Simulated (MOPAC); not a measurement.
**OF2 (oxygen difluoride): PM6-ORG**

Aim: the adiabatic ionisation energy of OF2 (oxygen difluoride) at PM6-ORG, from 2 runs. 

The calculation is run with MOPAC 23.2.5.

3 further runs of the same task are left out: 3 set aside as unsound or not needed.

**The experiment to reproduce.**

NIST CCCBDB quotes, for the gas: dipole moment 0.3 D.

From Active Thermochemical Tables, for the gas at 298.15 K: heat of formation 5.9 kcal/mol.

How close the calculation comes is told below.

## Step 1: The system as given

The species is OF2 (3 atoms), meant as a singlet with charge 0. As SMILES, `FOF`. All atoms were displaced at random from a relaxed shape. The run starts from this shape.

Bond lengths: F1–O2 1.369 Å, O2–F3 1.376 Å. Angles: F1–O2–F3 104.3°.

## Step 2: A structure relaxation at PM6-ORG

input.mop reads:

```
PM6-ORG CYCLES=300 EF GNORM=0.02 MULLIK BONDS DISP THREADS=1 AUX(PRECISION=6)
F2O

F      0.959106    -0.337685     0.470806
O      0.002460     0.555365     0.067331
F     -0.945324    -0.222286    -0.558165
```

The run is started by

```bash
mopac input.mop
```

input.out, shortened:

```text
MOPAC v23.2.5
PM6-ORG CALCULATION RESULTS
[...]
 *  GNORM      - EXIT WHEN GRADIENT NORM DROPS BELOW 0.020
[...]
           Empirical Formula: O F2  =     3 atoms
      MOLECULAR POINT GROUP   :   C2v
[...]
 CYCLE:     1 TIME:   0.008 TIME LEFT:  2.00D  GRAD.:    63.277 HEAT:  12.37038
[...]
 CYCLE:    18 TIME:   0.000 TIME LEFT:  2.00D  GRAD.:     0.025 HEAT:  11.09928
[...]
     SCF FIELD WAS ACHIEVED
[...]
                              SUM =         11.09928 KCAL/MOL = FINAL HEAT OF FORMATION
          TOTAL ENERGY            =      -1223.37735 EV
          ELECTRONIC ENERGY       =      -2137.69321 EV
          CORE-CORE REPULSION     =        914.31586 EV
          COSMO AREA              =         65.24 SQUARE ANGSTROMS
          COSMO VOLUME            =         46.01 CUBIC ANGSTROMS
          GRADIENT NORM           =          0.02511          =       0.01450 PER ATOM
          IONIZATION POTENTIAL    =         12.532950 EV
          HOMO LUMO ENERGIES (EV) =        -12.533 -1.435
          NO. OF FILLED LEVELS    =         10
          MOLECULAR WEIGHT        =         53.9962         POINT GROUP:  C2v
[...]
                             CARTESIAN COORDINATES
   1    F        0.942267016    -0.358775019     0.458705230
   2    O       -0.000150417     0.601715479     0.072193521
   3    F       -0.926089477    -0.243731091    -0.550526489
           Empirical Formula: O F2  =     3 atoms
      MOLECULAR POINT GROUP   :   C2v
[...]
              NET ATOMIC CHARGES AND DIPOLE CONTRIBUTIONS
  ATOM NO.   TYPE          CHARGE      No. of ELECS.   s-Pop       p-Pop
    1          F          -0.038673        7.0387     1.99555     5.04312
    2          O           0.077328        5.9227     1.99333     3.92934
    3          F          -0.038656        7.0387     1.99555     5.04310
 DIPOLE           X         Y         Z       TOTAL
 POINT-CHG.    -0.003     0.335     0.044     0.338
 HYBRID         0.000    -0.045    -0.006     0.046
 SUM           -0.003     0.290     0.038     0.293
[...]
 * JOB ENDED NORMALLY *
[...]
```

It took 0.06 s on 1 thread of Arm Neoverse N1, shared host.

Step by step:

```tsv
step	energy from the first frame kept (eV)	largest force (eV/Å)
0	0.0000	2.0690
1	-0.0183	1.2602
2	-0.0496	0.3334
3	-0.0528	0.2315
4	-0.0546	0.2231
5	-0.0551	0.0228
6	-0.0551	0.0025
7	-0.0551	0.0010
8	-0.0551	0.0007
9	-0.0551	0.0008
10	-0.0551	0.0008
11	-0.0551	0.0008
12	-0.0551	0.0008
13	-0.0551	0.0007
14	-0.0551	0.0018
15	-0.0551	0.0008
16	-0.0551	0.0007
17	-0.0551	0.0008
```

After the run. Bond lengths: F1–O2 1.400 Å, O2–F3 1.400 Å. Angles: F1–O2–F3 98.8°.

## Step 3: The doublet cation: a geometry optimisation at PM6-ORG

job.mop reads:

```
PM6-ORG DOUBLET DISP GNORM=0.05 CHARGE=1 CYCLES=300 AUX(PRECISION=6) THREADS=1
F2O charge 1

F      0.942267 1    -0.358775 1     0.458705 1
O     -0.000150 1     0.601715 1     0.072194 1
F     -0.926089 1    -0.243731 1    -0.550526 1
```

The run is started by

```bash
mopac job.mop
```

job.out, shortened:

```text
MOPAC v23.2.5
PM6-ORG CALCULATION RESULTS
[...]
 *  GNORM      - EXIT WHEN GRADIENT NORM DROPS BELOW 0.050
[...]
           Empirical Formula: O F2  =     3 atoms
      MOLECULAR POINT GROUP   :   C2v
[...]
 CYCLE:     1 TIME:   0.008 TIME LEFT:  2.00D  GRAD.:    40.987 HEAT:  290.1198
[...]
 CYCLE:     7 TIME:   0.000 TIME LEFT:  2.00D  GRAD.:     0.027 HEAT:  289.5455
[...]
     SCF FIELD WAS ACHIEVED
[...]
                              SUM =        289.54546 KCAL/MOL = FINAL HEAT OF FORMATION
          TOTAL ENERGY            =      -1211.31179 EV
          ELECTRONIC ENERGY       =      -2133.06397 EV
          CORE-CORE REPULSION     =        921.75218 EV
          COSMO AREA              =         64.82 SQUARE ANGSTROMS
          COSMO VOLUME            =         45.60 CUBIC ANGSTROMS
          GRADIENT NORM           =          0.02695          =       0.01556 PER ATOM
          IONIZATION POTENTIAL    =         22.212521 EV
          ALPHA SOMO LUMO (EV)    =        -22.213-10.096
          BETA  SOMO LUMO (EV)    =        -23.249-11.582
          NO. OF ALPHA ELECTRONS  =         10
          NO. OF BETA  ELECTRONS  =          9
          MOLECULAR WEIGHT        =         53.9962         POINT GROUP:  C2v
[...]
                             CARTESIAN COORDINATES
   1    F        0.940647711    -0.347477730     0.459350947
   2    O        0.000067542     0.577275863     0.068994472
   3    F       -0.924669346    -0.232600856    -0.548235790
           Empirical Formula: O F2  =     3 atoms
      MOLECULAR POINT GROUP   :   C2v
[...]
              NET ATOMIC CHARGES AND DIPOLE CONTRIBUTIONS
  ATOM NO.   TYPE          CHARGE      No. of ELECS.   s-Pop       p-Pop
    1          F           0.213465        6.7865     1.99691     4.78963
    2          O           0.573051        5.4269     1.99037     3.43658
    3          F           0.213484        6.7865     1.99691     4.78961
 DIPOLE           X         Y         Z       TOTAL
 POINT-CHG.    -0.011     1.153     0.151     1.163
 HYBRID         0.001    -0.065    -0.009     0.066
 SUM           -0.010     1.088     0.142     1.097
[...]
                    (S**2)  =    0.762188
[...]
 * JOB ENDED NORMALLY *
[...]
```

Wall time 0.04 s (1 thread of Arm Neoverse N1, shared host).

Step by step:

```tsv
step	energy from the first frame kept (eV)	largest force (eV/Å)
0	0.0000	1.2834
1	-0.0196	0.5768
2	-0.0247	0.0644
3	-0.0248	0.0296
4	-0.0249	0.0226
5	-0.0249	0.0035
6	-0.0249	0.0009
```

After the run. Bond lengths: F1–O2 1.376 Å, O2–F3 1.376 Å. Angles: F1–O2–F3 101.0°.

## Step 4: Outcome

At PM6-ORG:

| quantity | value |
| --- | --- |
| run 1, PM6-ORG: total energy at the end | -44.95829 Eh |
| run 1, PM6-ORG: dipole moment | 0.29 D |
| run 1, PM6-ORG: HOMO energy | -12.53 eV |
| run 1, PM6-ORG: LUMO energy | -1.44 eV |
| run 1, PM6-ORG: HOMO–LUMO gap | 11.10 eV |
| run 1, PM6-ORG: dispersion energy | -6.74 kJ/mol |
| run 1, PM6-ORG: heat of formation | 11.1 kcal/mol |
| doublet cation: total energy at the end | -44.51489 Eh |
| doublet cation: HOMO energy (over α and β) | -22.21 eV |
| doublet cation: dispersion energy | -5.87 kJ/mol |
| doublet cation: heat of formation | 289.5 kcal/mol |
| doublet cation: ⟨S²⟩ | 0.762 |
| adiabatic ionisation energy (to the doublet cation, no zero-point term) | 12.075 eV |

**Reading.** The adiabatic ionisation energy (to the doublet cation, no zero-point term) is 12.07 eV (278 kcal/mol). The optimisation (run 1, PM6-ORG) took 17 steps and changed the energy by -0.055 eV. Mulliken charges (run 1, PM6-ORG) run from -0.04 on F1 to +0.08 on O2. Experiment gives 0.30 D for the dipole moment (NIST CCCBDB), so the computed value is within 0.01 D. The measured heat of formation at 298 K is 5.9 kcal/mol (Active Thermochemical Tables); the method is off by +5.2 kcal/mol. The optimisation (doublet cation) took 6 steps and changed the energy by -0.025 eV.
